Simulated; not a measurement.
# C₂H₅NS: one molecule under many settings

Aim: run C₂H₅NS under a spread of inputs, and see what each costs and gives.

Computed with an electronic-structure code, Gaussian basis. Level: the settings change from run to run.

### 1 The geometry

The geometry comes from an earlier relaxation with PBE0-D4 in a triple-zeta def2 set; it is a stationary point, not always the lowest conformer.

SMILES `C=NCS`, 9 atoms, charge 0, spin multiplicity 1.

Atoms are counted from 1 here; the program's logs count them from 0.

Bond lengths: C1–N2 1.259 Å, C1–H5 1.099 Å, C1–H6 1.089 Å, N2–C3 1.437 Å, C3–S4 1.811 Å, C3–H7 1.091 Å, C3–H8 1.100 Å, S4–H9 1.343 Å. Angles: N2–C1–H5 123.3°, N2–C1–H6 119.3°, H5–C1–H6 117.4°, C1–N2–C3 117.6°, N2–C3–S4 111.7°, N2–C3–H7 108.8°, N2–C3–H8 113.6°, S4–C3–H7 109.0°, S4–C3–H8 104.9°, H7–C3–H8 108.7°, C3–S4–H9 95.9°.

### 2 B2PLYP/STO-3G

Options: atoms shaken by 0.15 Å, density fitting with cc-pVTZ-jkfit.

in.yaml

```yaml
crystal:
  periodic: [false, false, false]
  atoms:
    - {symbol: C, position_ang: [-0.002862, 1.059824, -0.657397]}
    - {symbol: N, position_ang: [-0.528534, 0.348035, -0.555336]}
    - {symbol: C, position_ang: [-0.022783, -1.014244, 0.288551]}
    - {symbol: S, position_ang: [0.605206, -0.722627, 1.945522]}
    - {symbol: H, position_ang: [1.043091, 1.292816, -1.556874]}
    - {symbol: H, position_ang: [-0.652765, 2.005942, -1.580683]}
    - {symbol: H, position_ang: [-0.523254, -1.541857, -0.066490]}
    - {symbol: H, position_ang: [1.095893, -0.739165, -0.465746]}
    - {symbol: H, position_ang: [-0.886225, -0.873391, 2.447955]}
basis:
  gaussian: {orbitals: STO-3G, fitting: {mean_field: cc-pVTZ-jkfit}}
hamiltonian: {xc: {name: B2PLYP}}
output: {forces: true}
```

Command:

```
$ dft run in.yaml --threads 2 --pin off --events-out ev --progress --plain --max-ram 4352MiB
```

Log:

```text
Functional definition: B2PLYP
  name "B2PLYP"
  cite "Grimme, J. Chem. Phys. 124, 034108 (2006) doi:10.1063/1.2148954"
  cite "Becke, Phys. Rev. A 38, 3098 (1988) doi:10.1103/PhysRevA.38.3098"
  cite "Lee, Yang & Parr, Phys. Rev. B 37, 785 (1988) doi:10.1103/PhysRevB.37.785"
  parameter a = 0.53
  parameter c = 0.27
  exchange = (1 - a)*b88_x + a*exact_x
  correlation = (1 - c)*lyp_c + c*(mp2_os + mp2_ss)
508 factors; integrals over basis functions are off by at most 8.6e-4 eV
mean field evaluation 1: about -14273.6038 eV, gradient 2.1e1 eV
mean field evaluation 2: about -14273.6045 eV, gradient 2.1e1 eV
mean field evaluation 4: about -14275.3273 eV, gradient 2.4e0 eV
mean field evaluation 8: about -14275.3467 eV, gradient 3.5e-2 eV
mean field evaluation 16: about -14275.3467 eV, gradient 2.9e-6 eV
mean field -14275.34667445 eV, -524.6093141087 hartree, gradient 2.9e-6 eV, S^2 0.000000; 0 other end points of the search recorded, 0 dependent functions left out; unrestricted orbitals would lower it
8 core orbitals not correlated: weight in the atoms' cores, before any rotation towards them, 1.000 or more for the frozen orbitals, at most 0.000 for the correlated occupied ones
reference -14275.34678300 eV, -524.6093180978 hartree; 12, 12 occupied and 9, 9 virtual orbitals, 508 factors
second order -8.33830166 eV of doubles, -0.00000000 eV of singles
the calculation of the forces begins
Total energy: -14277.59812445 eV, -524.6920533700 hartree
Atom 0 at    -0.002862     1.059824    -0.657397 Å, force    63.504709    94.150156   -27.033255 eV/Å
Atom 1 at    -0.528534     0.348035    -0.555336 Å, force   -65.394438   -90.420736    20.660198 eV/Å
Atom 2 at    -0.022783    -1.014244     0.288551 Å, force    23.550157    21.827112     5.945620 eV/Å
Atom 3 at     0.605206    -0.722627     1.945522 Å, force    -5.983271    -1.023652     0.752666 eV/Å
Atom 4 at     1.043091     1.292816    -1.556874 Å, force    -0.036194    -1.501337     4.867026 eV/Å
Atom 5 at    -0.652765     2.005942    -1.580683 Å, force     0.688902    -0.542132     3.277451 eV/Å
Atom 6 at    -0.523254    -1.541857    -0.066490 Å, force   -16.965294   -19.690844   -10.864046 eV/Å
Atom 7 at     1.095893    -0.739165    -0.465746 Å, force    -3.649522    -3.301944     3.041991 eV/Å
Atom 8 at    -0.886225    -0.873391     2.447955 Å, force     4.284952     0.503377    -0.647650 eV/Å
Dipole moment:     0.230286    -0.358684     0.305476 e Å
```

Run time: 1.4 s. Hardware: 2 threads of Arm Neoverse V2, shared host.

Largest force 116.739 eV/Å, dipole 2.52 D.

### 3 PBE-QIDH/pcseg-2

Options: a point charge of -1.00 e beside it, relativity set to none.

in.yaml

```yaml
crystal:
  periodic: [false, false, false]
  atoms:
    - {symbol: C, position_ang: [-0.131974, 1.215095, -0.996760]}
    - {symbol: N, position_ang: [-0.652863, 0.322647, -0.278329]}
    - {symbol: C, position_ang: [0.185172, -0.767385, 0.140224]}
    - {symbol: S, position_ang: [0.451623, -0.756642, 1.931690]}
    - {symbol: H, position_ang: [0.919619, 1.196261, -1.314425]}
    - {symbol: H, position_ang: [-0.740375, 2.056366, -1.325455]}
    - {symbol: H, position_ang: [-0.292136, -1.706807, -0.142110]}
    - {symbol: H, position_ang: [1.194038, -0.738987, -0.296183]}
    - {symbol: H, position_ang: [-0.844504, -0.866747, 2.264249]}
basis:
  gaussian: {orbitals: pcseg-2, point_charges: [{charge: -1.00, position_ang: [6.187, -0.933, 0.706]}]}
hamiltonian: {xc: {name: PBE-QIDH}, pseudopotentials: {relativity: none}}
output: {forces: true}
```

The command is unchanged.

Log:

```text
Functional definition: PBE-QIDH
  name "PBE-QIDH"
  cite "Brémond, Sancho-García, Pérez-Jiménez & Adamo, J. Chem. Phys. 141, 031101 (2014) doi:10.1063/1.4890314"
  cite "Perdew, Burke & Ernzerhof, Phys. Rev. Lett. 77, 3865 (1996) doi:10.1103/PhysRevLett.77.3865"
  parameter a = 3^(-1/3)
  parameter c = 1/3
  exchange = (1 - a)*pbe_x + a*exact_x
  correlation = (1 - c)*pbe_c + c*(mp2_os + mp2_ss)
1153 factors; integrals over basis functions are off by at most 1.1e-3 eV
mean field evaluation 1: about -14460.2555 eV, gradient 3.4e1 eV
mean field evaluation 2: about -14460.5038 eV, gradient 3.4e1 eV
mean field evaluation 4: about -14463.2009 eV, gradient 5.5e0 eV
mean field evaluation 8: about -14463.2721 eV, gradient 2.7e-1 eV
mean field evaluation 16: about -14463.2723 eV, gradient 2.3e-4 eV
mean field -14463.27232561 eV, -531.5154544079 hartree, gradient 2.8e-6 eV, S^2 0.000000; 0 other end points of the search recorded, 0 dependent functions left out
8 core orbitals not correlated: weight in the atoms' cores, before any rotation towards them, 1.000 or more for the frozen orbitals, at most 0.000 for the correlated occupied ones
reference -14463.27234001 eV, -531.5154549372 hartree; 12, 12 occupied and 174, 174 virtual orbitals, 1153 factors
second order -21.53720014 eV of doubles, -0.00000000 eV of singles
the calculation of the forces begins
Total energy: -14470.45140672 eV, -531.7792807728 hartree
Atom 0 at    -0.131974     1.215095    -0.996760 Å, force     0.244089     0.089735    -0.139716 eV/Å
Atom 1 at    -0.652863     0.322647    -0.278329 Å, force    -0.126843     0.011634     0.013777 eV/Å
Atom 2 at     0.185172    -0.767385     0.140224 Å, force     0.236617    -0.162332     0.021009 eV/Å
Atom 3 at     0.451623    -0.756642     1.931690 Å, force    -0.263562    -0.008876    -0.112699 eV/Å
Atom 4 at     0.919619     1.196261    -1.314425 Å, force    -0.250137    -0.004792     0.105655 eV/Å
Atom 5 at    -0.740375     2.056366    -1.325455 Å, force     0.108702    -0.182702     0.082554 eV/Å
Atom 6 at    -0.292136    -1.706807    -0.142110 Å, force     0.087660     0.215941     0.049765 eV/Å
Atom 7 at     1.194038    -0.738987    -0.296183 Å, force    -0.225251     0.004768     0.136749 eV/Å
Atom 8 at    -0.844504    -0.866747     2.264249 Å, force     0.217429     0.027530    -0.121139 eV/Å
Dipole moment:     0.256308     0.023259    -0.343467 e Å
```

It took 13 s on 2 threads of Arm Neoverse V2, shared host; peak memory 0.6 GiB.

Largest force 0.295 eV/Å, dipole 2.06 D.

### 4 revPBE/aug-cc-pVDZ

This run has density fitting with cc-pVTZ-jkfit, D3(BJ) with three-body dispersion.

Edit in.yaml of step 3 so:

```diff
@@ -13,4 +13,4 @@
 basis:
-  gaussian: {orbitals: pcseg-2, point_charges: [{charge: -1.00, position_ang: [6.187, -0.933, 0.706]}]}
-hamiltonian: {xc: {name: PBE-QIDH}, pseudopotentials: {relativity: none}}
+  gaussian: {orbitals: aug-cc-pVDZ, fitting: {mean_field: cc-pVTZ-jkfit}}
+hamiltonian: {xc: {name: revPBE}, dispersion: d3bjatm}
 output: {forces: true}
```

Same command.

Log:

```text
Functional definition: revPBE
  name "revPBE"
  cite "Zhang & Yang, Phys. Rev. Lett. 80, 890 (1998) doi:10.1103/PhysRevLett.80.890"
  cite "Perdew, Burke & Ernzerhof, Phys. Rev. Lett. 77, 3865 (1996) doi:10.1103/PhysRevLett.77.3865"
  parameter kappa = 1.245
  parameter beta = 0.06672455060314922
  exchange = pbe_x(kappa = kappa, mu = beta*pi^2/3)
  correlation = pbe_c(beta = beta)
508 factors; integrals over basis functions are off by at most 3.1e-1 eV
mean field evaluation 1: about -14467.1245 eV, gradient 6.3e1 eV
mean field evaluation 2: about -14393.5072 eV, gradient 1.5e2 eV
mean field evaluation 4: about -14476.8448 eV, gradient 1.7e1 eV
mean field evaluation 8: about -14477.5503 eV, gradient 1.1e-1 eV
mean field evaluation 16: about -14477.5476 eV, gradient 2.6e-5 eV
mean field -14477.54763609 eV, -532.0400623922 hartree, gradient 2.6e-5 eV, S^2 0.000000; 0 other end points of the search recorded, 0 dependent functions left out
the calculation of the forces begins
reference -14477.54774033 eV, -532.0400662227 hartree; 20, 20 occupied and 121, 121 virtual orbitals, 508 factors
Total energy: -14478.01436650 eV, -532.0572144184 hartree
Atom 0 at    -0.131974     1.215095    -0.996760 Å, force     0.440046     0.849529    -0.670541 eV/Å
Atom 1 at    -0.652863     0.322647    -0.278329 Å, force    -1.082547    -0.690616     0.747336 eV/Å
Atom 2 at     0.185172    -0.767385     0.140224 Å, force     0.048636    -0.175697    -0.180782 eV/Å
Atom 3 at     0.451623    -0.756642     1.931690 Å, force     0.717634     0.066554     0.601795 eV/Å
Atom 4 at     0.919619     1.196261    -1.314425 Å, force     0.498524     0.021209    -0.167640 eV/Å
Atom 5 at    -0.740375     2.056366    -1.325455 Å, force    -0.257561     0.390427    -0.157473 eV/Å
Atom 6 at    -0.292136    -1.706807    -0.142110 Å, force    -0.221226    -0.404158    -0.145583 eV/Å
Atom 7 at     1.194038    -0.738987    -0.296183 Å, force     0.457293    -0.000450    -0.190943 eV/Å
Atom 8 at    -0.844504    -0.866747     2.264249 Å, force    -0.600799    -0.056798     0.163832 eV/Å
Dipole moment:     0.079692     0.042943    -0.331428 e Å
```

Wall time 1.9 s (2 threads of Arm Neoverse V2, shared host).

Largest force 1.486 eV/Å, dipole 1.65 D.

### 5 RPA/cc-pVTZ-DK

Options: charge -1, multiplicity 2, coordinates scaled by 1.25, density fitting with def2-universal-jkfit.

in.yaml

```yaml
crystal:
  periodic: [false, false, false]
  atoms:
    - {symbol: C, position_ang: [-0.164968, 1.518869, -1.245950]}
    - {symbol: N, position_ang: [-0.816079, 0.403308, -0.347911]}
    - {symbol: C, position_ang: [0.231465, -0.959231, 0.175281]}
    - {symbol: S, position_ang: [0.564528, -0.945803, 2.414612]}
    - {symbol: H, position_ang: [1.149524, 1.495327, -1.643032]}
    - {symbol: H, position_ang: [-0.925468, 2.570458, -1.656819]}
    - {symbol: H, position_ang: [-0.365170, -2.133509, -0.177638]}
    - {symbol: H, position_ang: [1.492548, -0.923734, -0.370229]}
    - {symbol: H, position_ang: [-1.055630, -1.083433, 2.830311]}
basis:
  gaussian: {orbitals: cc-pVTZ-DK, fitting: {mean_field: def2-universal-jkfit}}
total_charge: -1
magnetization: {spin_polarized: true, initial_magnetization: 1}
hamiltonian: {xc: {name: HF}}
correlation: {method: rpa}
```

The command is unchanged.

Log:

```text
Functional definition: HF
  name "HF"
  cite "Fock, Z. Phys. 61, 126 (1930) doi:10.1007/BF01340294"
  parent pbe
  exchange = exact_x
  correlation = 0
445 factors; integrals over basis functions are off by at most 1.3e0 eV
mean field evaluation 1: about -14457.8615 eV, gradient 1.5e1 eV
mean field evaluation 2: about -14459.6375 eV, gradient 9.0e0 eV
mean field evaluation 4: about -14460.3836 eV, gradient 2.2e0 eV
mean field evaluation 8: about -14460.6666 eV, gradient 2.0e0 eV
mean field evaluation 16: about -14461.4559 eV, gradient 1.7e-6 eV
mean field evaluation 32: about -14458.6607 eV, gradient 1.2e1 eV
mean field evaluation 64: about -14461.4507 eV, gradient 2.3e-1 eV
mean field evaluation 96: about -14461.2038 eV, gradient 1.0e0 eV
mean field evaluation 128: about -14460.3828 eV, gradient 2.2e0 eV
mean field -14461.45591470 eV, -531.4487025383 hartree, gradient 1.7e-6 eV, S^2 1.570979; 11 other end points of the search recorded, 0 dependent functions left out
8 core orbitals not correlated: weight in the atoms' cores, before any rotation towards them, 1.000 or more for the frozen orbitals, at most 0.000 for the correlated occupied ones
reference -14461.45591470 eV, -531.4487025383 hartree; 13, 12 occupied and 173, 174 virtual orbitals, 445 factors
Total energy: -14484.51784522 eV, -532.2962128529 hartree
Relativity: scalar
```

It took 21 s on 2 threads of Arm Neoverse V2, shared host; peak memory 0.25 GiB.

⟨S²⟩ 1.571. The spin excess of 0.82 shows a contaminated determinant.

### 6 wB97X-V/def2-mTZVP

Set apart from the defaults: density fitting with cc-pVTZ-jkfit.

in.yaml

```yaml
crystal:
  periodic: [false, false, false]
  atoms:
    - {symbol: C, position_ang: [-0.131974, 1.215095, -0.996760]}
    - {symbol: N, position_ang: [-0.652863, 0.322647, -0.278329]}
    - {symbol: C, position_ang: [0.185172, -0.767385, 0.140224]}
    - {symbol: S, position_ang: [0.451623, -0.756642, 1.931690]}
    - {symbol: H, position_ang: [0.919619, 1.196261, -1.314425]}
    - {symbol: H, position_ang: [-0.740375, 2.056366, -1.325455]}
    - {symbol: H, position_ang: [-0.292136, -1.706807, -0.142110]}
    - {symbol: H, position_ang: [1.194038, -0.738987, -0.296183]}
    - {symbol: H, position_ang: [-0.844504, -0.866747, 2.264249]}
basis:
  gaussian: {orbitals: def2-mTZVP, fitting: {mean_field: cc-pVTZ-jkfit}}
hamiltonian: {xc: {name: wB97X-V}}
output: {forces: true}
```

The command is unchanged.

Log:

```text
Functional definition: wB97X-V
  name "wB97X-V"
  cite "Mardirossian & Head-Gordon, Phys. Chem. Chem. Phys. 16, 9904 (2014) doi:10.1039/C3CP54374A"
  cite "Becke, J. Chem. Phys. 107, 8554 (1997) doi:10.1063/1.475007"
  cite "Vydrov & Van Voorhis, J. Chem. Phys. 133, 244103 (2010) doi:10.1063/1.3521275"
  parameter omega = 0.3/bohr
  parameter cx = 0.167
  parameter cx1 = 0.603
  parameter cx2 = 1.194
  parameter css0 = 0.556
  parameter css1 = -0.257
  parameter cos0 = 1.219
  parameter cos1 = -1.850
  parameter b = 6.0
  parameter c = 0.01
  exchange = spin_sum(e_x_unif_sr(omega)*poly(b97_u_x, 1 - cx, cx1, cx2)) + cx*exact_x_sr(omega) + exact_x_lr(omega)
  correlation = spin_sum(e_c_pw_same_spin*poly(b97_u_same, css0, css1))
      + integral(e_c_pw_opposite_spin*poly(b97_u_opposite, cos0, cos1)) + vv10(b, c)
508 factors; integrals over basis functions are off by at most 1.4e-1 eV
508 factors; integrals over basis functions are off by at most 6.3e-7 eV
mean field evaluation 1: about -14475.5434 eV, gradient 3.5e1 eV
mean field evaluation 2: about -14476.1610 eV, gradient 3.2e1 eV
mean field evaluation 4: about -14478.2356 eV, gradient 1.6e0 eV
mean field evaluation 8: about -14478.2502 eV, gradient 8.0e-2 eV
mean field evaluation 16: about -14478.2502 eV, gradient 2.1e-5 eV
mean field -14478.25017861 eV, -532.0658803536 hartree, gradient 2.1e-5 eV, S^2 0.000000; 0 other end points of the search recorded, 0 dependent functions left out
the calculation of the forces begins
reference -14478.25017678 eV, -532.0658802863 hartree; 20, 20 occupied and 74, 74 virtual orbitals, 508 factors
Total energy: -14478.25017678 eV, -532.0658802863 hartree
Atom 0 at    -0.131974     1.215095    -0.996760 Å, force     0.100309     0.172770    -0.141809 eV/Å
Atom 1 at    -0.652863     0.322647    -0.278329 Å, force    -0.382618     0.112654     0.030483 eV/Å
Atom 2 at     0.185172    -0.767385     0.140224 Å, force     0.234020    -0.317897    -0.055175 eV/Å
Atom 3 at     0.451623    -0.756642     1.931690 Å, force     0.177669     0.013619     0.237224 eV/Å
Atom 4 at     0.919619     1.196261    -1.314425 Å, force     0.016766     0.017310    -0.017826 eV/Å
Atom 5 at    -0.740375     2.056366    -1.325455 Å, force     0.006403     0.015895    -0.012571 eV/Å
Atom 6 at    -0.292136    -1.706807    -0.142110 Å, force     0.008119     0.008617    -0.043215 eV/Å
Atom 7 at     1.194038    -0.738987    -0.296183 Å, force    -0.009129    -0.014762    -0.043368 eV/Å
Atom 8 at    -0.844504    -0.866747     2.264249 Å, force    -0.151539    -0.008207     0.046257 eV/Å
Dipole moment:     0.086309     0.044327    -0.355821 e Å
```

Wall time 4.1 s (2 threads of Arm Neoverse V2, shared host).

Largest force 0.400 eV/Å, dipole 1.77 D.

### 7 B97/cc-pVTZ-DK

Options: a point charge of 1.00 e beside it.

Edit in.yaml of step 6 so:

```diff
@@ -13,4 +13,4 @@
 basis:
-  gaussian: {orbitals: def2-mTZVP, fitting: {mean_field: cc-pVTZ-jkfit}}
-hamiltonian: {xc: {name: wB97X-V}}
+  gaussian: {orbitals: cc-pVTZ-DK, point_charges: [{charge: 1.00, position_ang: [5.665, -0.306, 0.134]}]}
+hamiltonian: {xc: {name: B97}}
 output: {forces: true}
```

Launched as before.

Log:

```text
Functional definition: B97
  name "B97"
  cite "Becke, J. Chem. Phys. 107, 8554 (1997) doi:10.1063/1.475007"
  parameter cx = 0.1943
  parameter cx0 = 0.8094
  parameter cx1 = 0.5073
  parameter cx2 = 0.7481
  parameter css0 = 0.1737
  parameter css1 = 2.3487
  parameter css2 = -2.4868
  parameter cos0 = 0.9454
  parameter cos1 = 0.7471
  parameter cos2 = -4.5961
  exchange = spin_sum(e_x_unif_s*poly(b97_u_x, cx0, cx1, cx2)) + cx*exact_x
  correlation = spin_sum(e_c_pw_same_spin*poly(b97_u_same, css0, css1, css2))
      + integral(e_c_pw_opposite_spin*poly(b97_u_opposite, cos0, cos1, cos2))
1094 factors; their error is unknown
mean field evaluation 1: about -14505.0838 eV, gradient 4.7e1 eV
mean field evaluation 2: about -14498.5651 eV, gradient 6.9e1 eV
mean field evaluation 4: about -14510.2439 eV, gradient 4.7e0 eV
mean field evaluation 8: about -14510.2860 eV, gradient 3.1e-1 eV
mean field evaluation 16: about -14510.2861 eV, gradient 1.9e-5 eV
mean field -14510.28611372 eV, -533.2431792538 hartree, gradient 2.0e-5 eV, S^2 0.000000; 0 other end points of the search recorded, 0 dependent functions left out
the calculation of the forces begins
reference -14510.28613655 eV, -533.2431800931 hartree; 20, 20 occupied and 174, 174 virtual orbitals, 1094 factors
Total energy: -14510.28613655 eV, -533.2431800931 hartree
Relativity: scalar
Atom 0 at    -0.131974     1.215095    -0.996760 Å, force    -0.105802     0.323828    -0.162400 eV/Å
Atom 1 at    -0.652863     0.322647    -0.278329 Å, force    -0.110562    -0.069136     0.066850 eV/Å
Atom 2 at     0.185172    -0.767385     0.140224 Å, force    -0.143478    -0.217067    -0.305488 eV/Å
Atom 3 at     0.451623    -0.756642     1.931690 Å, force     0.204852    -0.008200     0.457201 eV/Å
Atom 4 at     0.919619     1.196261    -1.314425 Å, force     0.080318     0.006467    -0.053845 eV/Å
Atom 5 at    -0.740375     2.056366    -1.325455 Å, force     0.038768     0.002208    -0.020089 eV/Å
Atom 6 at    -0.292136    -1.706807    -0.142110 Å, force     0.019382    -0.014547    -0.019155 eV/Å
Atom 7 at     1.194038    -0.738987    -0.296183 Å, force     0.107769    -0.005803    -0.093271 eV/Å
Atom 8 at    -0.844504    -0.866747     2.264249 Å, force    -0.081999    -0.010488     0.090876 eV/Å
Dipole moment:    -0.121145     0.059570    -0.308027 e Å
```

Run time: 7 s. Hardware: 2 threads of Arm Neoverse V2, shared host; peak memory 0.45 GiB.

Largest force 0.501 eV/Å, dipole 1.62 D.

### 8 CCSD/x2c-TZVPPall

Set apart from the defaults: coordinates scaled by 0.96, density fitting with def2-universal-jkfit, the search for lower states set to full.

in.yaml

```yaml
crystal:
  periodic: [false, false, false]
  atoms:
    - {symbol: C, position_ang: [-0.126695, 1.166491, -0.956890]}
    - {symbol: N, position_ang: [-0.626749, 0.309741, -0.267196]}
    - {symbol: C, position_ang: [0.177765, -0.736690, 0.134615]}
    - {symbol: S, position_ang: [0.433558, -0.726376, 1.854422]}
    - {symbol: H, position_ang: [0.882834, 1.148411, -1.261848]}
    - {symbol: H, position_ang: [-0.710760, 1.974111, -1.272437]}
    - {symbol: H, position_ang: [-0.280451, -1.638535, -0.136426]}
    - {symbol: H, position_ang: [1.146277, -0.709428, -0.284336]}
    - {symbol: H, position_ang: [-0.810724, -0.832077, 2.173679]}
basis:
  gaussian: {orbitals: x2c-TZVPPall, fitting: {mean_field: def2-universal-jkfit}}
hamiltonian: {xc: {name: HF}}
correlation: {method: ccsd}
scf: {lower_state_search: full}
```

The command is unchanged.

Log:

```text
Functional definition: HF
  name "HF"
  cite "Fock, Z. Phys. 61, 126 (1930) doi:10.1007/BF01340294"
  parent pbe
  exchange = exact_x
  correlation = 0
445 factors; integrals over basis functions are off by at most 1.3e0 eV
mean field evaluation 1: about -14468.0539 eV, gradient 3.0e1 eV
mean field evaluation 2: about -14470.0565 eV, gradient 1.5e1 eV
mean field evaluation 4: about -14470.5996 eV, gradient 1.1e0 eV
mean field evaluation 8: about -14468.0551 eV, gradient 3.0e1 eV
mean field -14470.60426971 eV, -531.7848983840 hartree, gradient 1.3e-6 eV, S^2 0.000000; 0 other end points of the search recorded, 0 dependent functions left out
8 core orbitals not correlated: weight in the atoms' cores, before any rotation towards them, 1.000 or more for the frozen orbitals, at most 0.000 for the correlated occupied ones
reference -14470.60426971 eV, -531.7848983840 hartree; 12, 12 occupied and 185, 185 virtual orbitals, 445 factors
second order -19.19932335 eV of doubles, -0.00000000 eV of singles
cycle   1  -19.72505670 eV  change   -5.3e-1 eV  update   9.2e-2
cycle   2  -20.23396735 eV  change   -5.1e-1 eV  update   2.7e-2
cycle   3  -20.32013371 eV  change   -8.6e-2 eV  update   1.2e-2
cycle   4  -20.31364319 eV  change    6.5e-3 eV  update   3.1e-3
cycle   5  -20.31400314 eV  change   -3.6e-4 eV  update   1.4e-3
cycle   6  -20.31417454 eV  change   -1.7e-4 eV  update   3.4e-4
cycle   7  -20.31407628 eV  change    9.8e-5 eV  update   1.5e-4
cycle   8  -20.31408661 eV  change   -1.0e-5 eV  update   5.0e-5
cycle   9  -20.31408900 eV  change   -2.4e-6 eV  update   2.0e-5
Total energy: -14490.91835871 eV, -532.5314273854 hartree
Relativity: scalar
```

It took 21 s on 2 threads of Arm Neoverse V2, shared host; peak memory 2.2 GiB.

T1 0.011.

(Part 1 of 2 ends here.)
